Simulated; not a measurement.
With r²SCAN (plane waves, PAW), Re in the hcp (Mg type) structure (P6_3/mmc) relaxes to a = 2.758 Å, c = 4.462 Å. Re has 12 nearest neighbours from 2.74 Å (anticuboctahedral).

Electronic character: metallic (no gap).

Measured, for comparison: V (Å³/atom) 14.62 [static lattice; 0 K; as given in K. Lejaeghere, V. Van Speybroeck, G. Van Oost et al., Critical reviews in solid state and materials sciences (2013), arXiv:1204.2733] against 14.70. The calculation is for a static lattice.

Symmetry was held in the r²SCAN relaxation. No spin polarisation was allowed. Axis ratios of metals converge slowly with the k-mesh, so a and c are less sure than the volume. Spin–orbit coupling is left out wherever it is not named.

Potentials: the later of the program's two PAW sets.
